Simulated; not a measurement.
# NH (triplet): one geometry, many settings at distance N1–H2 = 1.626 Å

What do other methods and options give for NH (triplet) at this geometry, and how long do they take?

The runs use an electronic-structure code, Gaussian basis; the settings change from run to run.

16 further runs of the same task are left out: 1 for a known fault of the program, 12 that didn't finish, 3 set aside as unsound or not needed.

## Step 1: What is computed

The geometry derives from a PBE0/def2-TZVP stationary point (not a proven minimum). One bond is set to the value named and the two fragments are kept rigid.

2 atoms, charge 0, spin multiplicity 3.

Atoms are counted from 1 here; the program's logs count them from 0.

No contacts short enough for the rule that draws bonds.

## Step 2: MRCISD+Q(relaxed)(2,3)/6-31++G**

in.yaml reads:

```yaml
crystal:
  periodic: [false, false, false]
  atoms:
    - {symbol: N, position_ang: [0.000000, 0.000000, 0.000000]}
    - {symbol: H, position_ang: [0.000000, 0.000000, 1.626000]}
basis:
  gaussian: {orbitals: "6-31++G**"}
magnetization: {spin_polarized: false, initial_magnetization: 2}
correlation: {method: fic_mrcisd_q_relaxed, electrons: outside_noble_gas, active_space: {window: {electrons: 2, orbitals: 3}}}
scf: {lower_state_search: off}
```

Launch:

```console
dft run in.yaml --threads 1 --pin off --events-out ev --progress --plain --max-ram 2393MiB
```

Output, cut to the lines that bear on the results:

```text
Functional definition: HF
  name "HF"
  cite "Fock, Z. Phys. 61, 126 (1930) doi:10.1007/BF01340294"
  parent pbe
[...]
231 factors; integrals over basis functions are off by at most 7.3e-4 eV
[...]
mean field -1492.62091894 eV, -54.8528070363 hartree, gradient 1.7e-6 eV, S^2 2.000000; 0 other end points of the search recorded, 0 dependent functions left out
reference -1492.62091894 eV, -54.8528070363 hartree; 5, 3 occupied and 20, 22 virtual orbitals, 231 factors
state -1492.62091894 eV, -54.8528070363 hartree
contracted CI cycle   1: correlation 0.00000000 eV, 0.0000000000 hartree, residual 1.71e1 eV
contracted CI cycle   2: correlation -3.92748744 eV, -0.1443325012 hartree, residual 3.07e0 eV
contracted CI cycle   3: correlation -4.15834372 eV, -0.1528163130 hartree, residual 1.25e0 eV
contracted CI cycle   4: correlation -4.19249406 eV, -0.1540713149 hartree, residual 3.89e-1 eV
contracted CI cycle   5: correlation -4.19539169 eV, -0.1541778010 hartree, residual 1.33e-1 eV
contracted CI cycle   6: correlation -4.19577042 eV, -0.1541917191 hartree, residual 4.68e-2 eV
contracted CI cycle   7: correlation -4.19581698 eV, -0.1541934299 hartree, residual 1.50e-2 eV
contracted CI cycle   8: correlation -4.19582082 eV, -0.1541935712 hartree, residual 3.77e-3 eV
contracted CI cycle   9: correlation -4.19582109 eV, -0.1541935811 hartree, residual 9.69e-4 eV
contracted CI cycle  10: correlation -4.19582111 eV, -0.1541935818 hartree, residual 2.81e-4 eV
state -1492.62091894 eV, -54.8528070363 hartree; corrected -1497.30873140 eV, -55.0250809667 hartree
WARN: 1 active orbitals are nearly empty or full. The corrections depend on them more than the energy does, and are more stable in an active space without them
Total energy: -1497.30873140 eV, -55.0250809667 hartree
Checks for a lower state left out: stability, starts, cluster_reference, orbital_swaps, neighbouring_geometries, increment
```

It took 0.51 s on 1 thread of Arm Neoverse N1, shared host.

From the report: 2 determinants; active occupations 1.00, 1.00, 0.00. The report marks this result as in doubt.

## Step 3: HF/aug-cc-pVDZ

in.yaml reads:

```yaml
crystal:
  periodic: [false, false, false]
  atoms:
    - {symbol: N, position_ang: [0.000000, 0.000000, 0.000000]}
    - {symbol: H, position_ang: [0.000000, 0.000000, 1.626000]}
basis:
  gaussian: {orbitals: aug-cc-pVDZ}
magnetization: {spin_polarized: false, initial_magnetization: 2}
hamiltonian: {xc: hf}
output: {forces: true, orbitals: {seedname: orbitals}}
```

The command is unchanged.

Output:

```text
Functional definition: HF
  name "HF"
  cite "Fock, Z. Phys. 61, 126 (1930) doi:10.1007/BF01340294"
  parent pbe
  exchange = exact_x
  correlation = 0
313 factors; integrals over basis functions are off by at most 1.3e-3 eV
mean field evaluation 1: about -1492.2771 eV, gradient 7.5e0 eV
mean field evaluation 2: about -1492.2771 eV, gradient 7.5e0 eV
mean field evaluation 4: about -1492.8353 eV, gradient 1.4e0 eV
mean field evaluation 8: about -1492.8539 eV, gradient 7.0e-5 eV
mean field -1492.85394309 eV, -54.8613705159 hartree, gradient 1.4e-5 eV, S^2 2.000000; 0 other end points of the search recorded, 0 dependent functions left out
the calculation of the forces begins
reference -1492.85394309 eV, -54.8613705159 hartree; 5, 3 occupied and 27, 29 virtual orbitals, 313 factors
Total energy: -1492.85394309 eV, -54.8613705159 hartree
Atom 0 at     0.000000     0.000000     0.000000 Å, force    -0.000000     0.000000     5.488857 eV/Å
Atom 1 at     0.000000     0.000000     1.626000 Å, force    -0.000000     0.000000    -5.488857 eV/Å
Dipole moment:    -0.000000    -0.000000     0.203970 e Å
```

Wall time 0.21 s (1 thread of Arm Neoverse N1, shared host).

## Step 4: CCSD on UHF/cc-pVTZ

in.yaml reads:

```yaml
crystal:
  periodic: [false, false, false]
  atoms:
    - {symbol: N, position_ang: [0.000000, 0.000000, 0.000000]}
    - {symbol: H, position_ang: [0.000000, 0.000000, 1.626000]}
basis:
  gaussian: {orbitals: cc-pVTZ, point_charges: [{charge: 0.50, position_ang: [2.672, 0.777, 0.166]}]}
magnetization: {spin_polarized: true, initial_magnetization: 2}
correlation: {method: ccsd, electrons: all}
output: {forces: true}
```

The command is unchanged.

Output, cut to the lines that bear on the results:

```text
Functional definition: HF
  name "HF"
  cite "Fock, Z. Phys. 61, 126 (1930) doi:10.1007/BF01340294"
  parent pbe
[...]
251 factors; integrals over basis functions are off by at most 9.3e-4 eV
[...]
mean field -1494.17121631 eV, -54.9097794139 hartree, gradient 1.4e-6 eV, S^2 2.587064; 4 other end points of the search recorded, 0 dependent functions left out
determinant -1494.17121631 eV, -54.9097794139 hartree, with singles and doubles -1498.49900877 eV, -55.0688228533 hartree
determinant -1493.20789224 eV, -54.8743779072 hartree, with singles and doubles -1498.49112679 eV, -55.0685331957 hartree
determinant -1490.67643620 eV, -54.7813486135 hartree, with singles and doubles -1494.43223780 eV, -54.9193717765 hartree
determinant -1494.17121631 eV, -54.9097794139 hartree, with singles and doubles -1498.51956886 eV, -55.0695784224 hartree
determinant -1493.20789224 eV, -54.8743779072 hartree, with singles and doubles -1498.44974791 eV, -55.0670125499 hartree
determinant -1493.19219344 eV, -54.8738009869 hartree, with singles and doubles -1498.54202969 eV, -55.0704038430 hartree
reference -1494.17121631 eV, -54.9097794139 hartree; 5, 3 occupied and 39, 41 virtual orbitals, 251 factors
second order -3.38715853 eV of doubles, -0.00000000 eV of singles
cycle   1  -4.34835376 eV  change   -1.2e-6 eV  update   1.7e-6
[...]
Total energy: -1498.51957007 eV, -55.0695784672 hartree
Atom 0 at     0.000000     0.000000     0.000000 Å, force     0.113889     0.033118     3.764084 eV/Å
Atom 1 at     0.000000     0.000000     1.626000 Å, force    -0.057014    -0.016579    -3.725853 eV/Å
Dipole moment:    -0.053558    -0.015574     0.193093 e Å
```

It took 4.3 s on 1 thread of Arm Neoverse N1, shared host.

From the report: ⟨S²⟩ of the determinant 2.587 (pure triplet: 2.00); correlation -4.3484 eV; T1 0.070; largest double amplitude 0.17. The determinant is far from a pure spin state, so its energy mixes those of several spin states (harmless only where they are near-degenerate, as at dissociation).

## Step 5: CCSDT on ROHF/STO-3G

in.yaml reads:

```yaml
crystal:
  periodic: [false, false, false]
  atoms:
    - {symbol: N, position_ang: [0.000000, 0.000000, 0.000000]}
    - {symbol: H, position_ang: [0.000000, 0.000000, 1.626000]}
basis:
  gaussian: {orbitals: STO-3G}
magnetization: {spin_polarized: false, initial_magnetization: 2}
correlation: {method: ccsdt, electrons: outside_noble_gas}
output: {forces: true}
```

Launched as before.

Output, cut to the lines that bear on the results:

```text
Functional definition: HF
  name "HF"
  cite "Fock, Z. Phys. 61, 126 (1930) doi:10.1007/BF01340294"
  parent pbe
[...]
77 factors; integrals over basis functions are off by at most 2.5e-8 eV
[...]
mean field -1473.20733048 eV, -54.1393708195 hartree, gradient 7.9e-6 eV, S^2 2.000000; 4 other end points of the search recorded, 0 dependent functions left out
[...]
determinant -1473.20733048 eV, -54.1393708195 hartree, with singles and doubles -1475.61500772 eV, -54.2278513260 hartree
determinant -1470.13968395 eV, -54.0266368887 hartree, with singles and doubles -1470.86163873 eV, -54.0531682374 hartree
determinant -1473.20733048 eV, -54.1393708195 hartree, with singles and doubles -1475.62414673 eV, -54.2281871783 hartree
determinant -1473.18534159 eV, -54.1385627424 hartree, with singles and doubles -1475.60055686 eV, -54.2273202668 hartree
determinant -1473.18534159 eV, -54.1385627424 hartree, with singles and doubles -1475.62460968 eV, -54.2282041915 hartree
unrestricted determinant -1474.80952377 eV, -54.1982503368 hartree, S^2 2.6593
1 core orbitals not correlated: weight in the atoms' cores, before any rotation towards them, 1.000 or more for the frozen orbitals, at most 0.000 for the correlated occupied ones
reference -1473.20733048 eV, -54.1393708195 hartree; 4, 2 occupied and 1, 3 virtual orbitals, 77 factors
second order -1.14960369 eV of doubles, -0.04829933 eV of singles
cycle   1  -1.72806514 eV  change   -5.9e-1 eV  update   9.7e-2
[...]
cycle  16  -2.41772625 eV  change    2.3e-7 eV  update   7.5e-8
WARN: these amplitudes may be one of several solutions (largest doubles amplitude 0.32, level shift 0.98 eV)
[...]
Total energy: -1475.62505674 eV, -54.2282206205 hartree
Atom 0 at     0.000000     0.000000     0.000000 Å, force    -0.000000    -0.000000     3.448165 eV/Å
Atom 1 at     0.000000     0.000000     1.626000 Å, force    -0.000000    -0.000000    -3.448165 eV/Å
Dipole moment:    -0.000000     0.000000     0.074960 e Å
```

It took 0.84 s on 1 thread of Arm Neoverse N1, shared host.

From the report: correlation -2.4177 eV; T1 0.055; largest double amplitude 0.32. The report flags that the cluster equations may have other roots.

## Step 6: NEVPT4(SD)(6,7)/cc-pVDZ

in.yaml reads:

```yaml
crystal:
  periodic: [false, false, false]
  atoms:
    - {symbol: N, position_ang: [0.000000, 0.000000, 0.000000]}
    - {symbol: H, position_ang: [0.000000, 0.000000, 1.626000]}
basis:
  gaussian: {orbitals: cc-pVDZ}
magnetization: {spin_polarized: false, initial_magnetization: 2}
correlation: {method: fic_nevpt4_sd, electrons: outside_noble_gas, active_space: {window: {electrons: 6, orbitals: 7}}}
```

Same command.

Output:

```text
Functional definition: HF
  name "HF"
  cite "Fock, Z. Phys. 61, 126 (1930) doi:10.1007/BF01340294"
  parent pbe
  exchange = exact_x
  correlation = 0
183 factors; integrals over basis functions are off by at most 1.2e-3 eV
mean field evaluation 1: about -1492.3280 eV, gradient 7.6e0 eV
mean field evaluation 2: about -1492.3282 eV, gradient 7.6e0 eV
mean field evaluation 4: about -1492.7557 eV, gradient 1.0e0 eV
mean field evaluation 8: about -1492.7629 eV, gradient 6.7e-4 eV
mean field -1492.76291630 eV, -54.8580253430 hartree, gradient 1.6e-6 eV, S^2 2.000000; 0 other end points of the search recorded, 0 dependent functions left out
reference -1492.76291630 eV, -54.8580253430 hartree; 5, 3 occupied and 14, 16 virtual orbitals, 183 factors
state -1495.14963944 eV, -54.9457358007 hartree
state -1495.14963944 eV, -54.9457358007 hartree; corrected -1497.21928787 eV, -55.0217939775 hartree
Total energy: -1497.21928787 eV, -55.0217939775 hartree
```

It took 6 s on 1 thread of Arm Neoverse N1, shared host.

From the report: 617 determinants; active occupations 1.99, 1.79, 1.00, 1.00, 0.21, 0.01, 0.00.

## Step 7: MP2 on ROHF/aug-cc-pVDZ

in.yaml reads:

```yaml
crystal:
  periodic: [false, false, false]
  atoms:
    - {symbol: N, position_ang: [0.000000, 0.000000, 0.000000]}
    - {symbol: H, position_ang: [0.000000, 0.000000, 1.626000]}
basis:
  gaussian: {orbitals: aug-cc-pVDZ, point_charges: [{charge: -0.50, position_ang: [4.879, -0.719, 0.817]}]}
magnetization: {spin_polarized: false, initial_magnetization: 2}
correlation: {method: mp2, electrons: outside_noble_gas}
```

The command is unchanged.

Output:

```text
Functional definition: HF
  name "HF"
  cite "Fock, Z. Phys. 61, 126 (1930) doi:10.1007/BF01340294"
  parent pbe
  exchange = exact_x
  correlation = 0
313 factors; integrals over basis functions are off by at most 1.3e-3 eV
mean field evaluation 1: about -1492.2788 eV, gradient 7.5e0 eV
mean field evaluation 2: about -1492.2787 eV, gradient 7.5e0 eV
mean field evaluation 4: about -1492.8387 eV, gradient 1.4e0 eV
mean field evaluation 8: about -1492.8574 eV, gradient 1.1e-4 eV
mean field -1492.85741013 eV, -54.8614979272 hartree, gradient 1.9e-6 eV, S^2 2.000000; 0 other end points of the search recorded, 0 dependent functions left out
mean field evaluation 16: about -1493.5088 eV, gradient 2.1e0 eV
unrestricted determinant -1493.93694524 eV, -54.9011701106 hartree, S^2 2.5958
1 core orbitals not correlated: weight in the atoms' cores, before any rotation towards them, 1.000 or more for the frozen orbitals, at most 0.000 for the correlated occupied ones
reference -1492.85741013 eV, -54.8614979272 hartree; 4, 2 occupied and 27, 29 virtual orbitals, 313 factors
second order -3.49839313 eV of doubles, -0.12654228 eV of singles
Total energy: -1496.48234554 eV, -54.9947118465 hartree
```

Run time: 0.21 s. Hardware: 1 thread of Arm Neoverse N1, shared host.

## Step 8: CISDT/aug-cc-pVDZ

in.yaml reads:

```yaml
crystal:
  periodic: [false, false, false]
  atoms:
    - {symbol: N, position_ang: [0.000000, 0.000000, 0.000000]}
    - {symbol: H, position_ang: [0.000000, 0.000000, 1.626000]}
basis:
  gaussian: {orbitals: aug-cc-pVDZ, point_charges: [{charge: -1.00, position_ang: [4.726, 0.102, 0.817]}]}
magnetization: {spin_polarized: false, initial_magnetization: 2}
correlation: {active_space: {ras: {orbitals: [2, 2, 27], electrons: 6, max_holes: 3, max_particles: 3}, fixed_orbitals: true}}
accuracy: high
output: {forces: true}
```

Launched as before.

Output:

```text
Functional definition: HF
  name "HF"
  cite "Fock, Z. Phys. 61, 126 (1930) doi:10.1007/BF01340294"
  parent pbe
  exchange = exact_x
  correlation = 0
554 factors; integrals over basis functions are off by at most 3.5e-9 eV
mean field evaluation 1: about -1492.2894 eV, gradient 7.6e0 eV
mean field evaluation 2: about -1492.2893 eV, gradient 7.6e0 eV
mean field evaluation 4: about -1492.8527 eV, gradient 1.4e0 eV
mean field evaluation 8: about -1492.8720 eV, gradient 3.1e-4 eV
mean field -1492.87196002 eV, -54.8620326258 hartree, gradient 1.6e-8 eV, S^2 2.000000; 0 other end points of the search recorded, 0 dependent functions left out
reference -1492.87196002 eV, -54.8620326258 hartree; 5, 3 occupied and 27, 29 virtual orbitals, 554 factors
state -1497.50383070 eV, -55.0322507335 hartree
the calculation of the forces begins
Total energy: -1497.50383070 eV, -55.0322507335 hartree
Atom 0 at     0.000000     0.000000     0.000000 Å, force    -0.039096    -0.000844     3.486446 eV/Å
Atom 1 at     0.000000     0.000000     1.626000 Å, force     0.055444     0.001197    -3.502695 eV/Å
Dipole moment:     0.060095     0.001297     0.151482 e Å
```

It took 6 s on 1 thread of Arm Neoverse N1, shared host.

From the report: 478,447 determinants.

## Step 9: BCCD(T) on ROHF/6-31G

in.yaml reads:

```yaml
crystal:
  periodic: [false, false, false]
  atoms:
    - {symbol: N, position_ang: [0.000000, 0.000000, 0.000000]}
    - {symbol: H, position_ang: [0.000000, 0.000000, 1.626000]}
basis:
  gaussian: {orbitals: 6-31G, point_charges: [{charge: -1.00, position_ang: [3.023, -0.699, -0.503]}]}
magnetization: {spin_polarized: false, initial_magnetization: 2}
correlation: {method: bccd_t, electrons: all}
accuracy: high
scf: {omitted_lower_state_checks: [cluster_reference]}
```

Launched as before.

Output, cut to the lines that bear on the results:

```text
Functional definition: HF
  name "HF"
  cite "Fock, Z. Phys. 61, 126 (1930) doi:10.1007/BF01340294"
  parent pbe
[...]
241 factors; integrals over basis functions are off by at most 2.8e-9 eV
[...]
mean field -1492.40965878 eV, -54.8450433685 hartree, gradient 2.1e-8 eV, S^2 2.000000; 6 other end points of the search recorded, 0 dependent functions left out
reference -1492.40965878 eV, -54.8450433685 hartree; 5, 3 occupied and 6, 8 virtual orbitals, 241 factors
second order -2.03897454 eV of doubles, -0.06050294 eV of singles
cycle   1  -2.58868193 eV  change   -4.8e-1 eV  update   8.1e-2
[...]
cycle  29  -2.98071225 eV  change  -2.8e-11 eV  update  7.6e-10
perturbative correction -0.04940618 eV, -0.0018156435 hartree
Total energy: -1495.43977720 eV, -54.9563981666 hartree
Checks for a lower state left out: cluster_reference
```

It took 0.48 s on 1 thread of Arm Neoverse N1, shared host.

From the report: correlation -3.0301 eV; largest double amplitude 0.23.

## Step 10: CCSD on UHF/aug-cc-pVDZ

in.yaml reads:

```yaml
crystal:
  periodic: [false, false, false]
  atoms:
    - {symbol: N, position_ang: [0.000000, 0.000000, 0.000000]}
    - {symbol: H, position_ang: [0.000000, 0.000000, 1.626000]}
basis:
  gaussian: {orbitals: aug-cc-pVDZ}
magnetization: {spin_polarized: true, initial_magnetization: 2}
correlation: {method: ccsd, electrons: outside_noble_gas}
accuracy: high
```

Launched as before.

Output, cut to the lines that bear on the results:

```text
Functional definition: HF
  name "HF"
  cite "Fock, Z. Phys. 61, 126 (1930) doi:10.1007/BF01340294"
  parent pbe
[...]
554 factors; integrals over basis functions are off by at most 3.5e-9 eV
[...]
mean field -1493.93014027 eV, -54.9009200328 hartree, gradient 2.6e-8 eV, S^2 2.594943; 3 other end points of the search recorded, 0 dependent functions left out
determinant -1493.93014027 eV, -54.9009200328 hartree, with singles and doubles -1497.34283050 eV, -55.0263340853 hartree
determinant -1492.92732783 eV, -54.8640673554 hartree, with singles and doubles -1497.34446831 eV, -55.0263942740 hartree
determinant -1493.93014027 eV, -54.9009200328 hartree, with singles and doubles -1497.42351542 eV, -55.0292992015 hartree
determinant -1492.92732783 eV, -54.8640673554 hartree, with singles and doubles -1497.35355653 eV, -55.0267282599 hartree
determinant -1492.91529465 eV, -54.8636251439 hartree, with singles and doubles -1497.36579863 eV, -55.0271781485 hartree
determinant -1492.91529465 eV, -54.8636251439 hartree, with singles and doubles -1497.38315962 eV, -55.0278161534 hartree
1 core orbitals not correlated: weight in the atoms' cores, before any rotation towards them, 1.000 or more for the frozen orbitals, at most 0.000 for the correlated occupied ones
reference -1493.93014027 eV, -54.9009200328 hartree; 4, 2 occupied and 27, 29 virtual orbitals, 554 factors
second order -2.48202922 eV of doubles, -0.00000000 eV of singles
cycle   1  -3.49337614 eV  change   -9.9e-7 eV  update   1.6e-6
[...]
cycle  19  -3.49337981 eV  change  -2.4e-10 eV  update  4.9e-11
Total energy: -1497.42352008 eV, -55.0292993727 hartree
```

It took 2.4 s on 1 thread of Arm Neoverse N1, shared host.

From the report: ⟨S²⟩ of the determinant 2.595 (pure triplet: 2.00); correlation -3.4934 eV; T1 0.081; largest double amplitude 0.10. The determinant is far from a pure spin state, so its energy mixes those of several spin states (harmless only where they are near-degenerate, as at dissociation).

## Step 11: The runs in one table

Where basis and cores are those of an earlier FCI/aug-cc-pVDZ run (-1497.5985 eV), and the state is the same kind, the miss against it is given. † marks a result that the program doubts.

| level | correlated | functions | energy (eV) | from FCI (meV) | time |
| --- | --- | --- | --- | --- | --- |
| MRCISD+Q(relaxed)(2,3)/6-31++G** † | outside noble gas | 25 | -1497.3087 |  | 0.51 s |
| HF/aug-cc-pVDZ |  | 32 | -1492.8539 | 4744.5 | 0.21 s |
| CCSD on UHF/cc-pVTZ (beside a point charge) | all | 44 | -1498.5196 |  | 4.3 s |
| CCSDT on ROHF/STO-3G † | outside noble gas | 6 | -1475.6251 |  | 0.84 s |
| NEVPT4(SD)(6,7)/cc-pVDZ | outside noble gas | 19 | -1497.2193 |  | 6 s |
| MP2 on ROHF/aug-cc-pVDZ (beside a point charge) | outside noble gas | 32 | -1496.4823 |  | 0.21 s |
| CISDT/aug-cc-pVDZ (beside a point charge) | outside noble gas | 32 | -1497.5038 |  | 6 s |
| BCCD(T) on ROHF/6-31G (beside a point charge) | all | 11 | -1495.4398 |  | 0.48 s |
| CCSD on UHF/aug-cc-pVDZ | outside noble gas | 32 | -1497.4235 | 174.9 | 2.4 s |

## Step 12: Outcome

| quantity | value |
| --- | --- |
| runs | 9 |
| quickest | HF/aug-cc-pVDZ, 0.21 s |
| slowest | NEVPT4(SD)(6,7)/cc-pVDZ, 6 s |

In words: Total energies in different bases, with other cores or another treatment of relativity can't be set against each other. NEVPT4(SD)(6,7)/cc-pVDZ took 29 times as long as HF/aug-cc-pVDZ; the jobs differ in more than the method. Hartree-Fock, CASSCF and CASCI lack dynamic correlation by design.
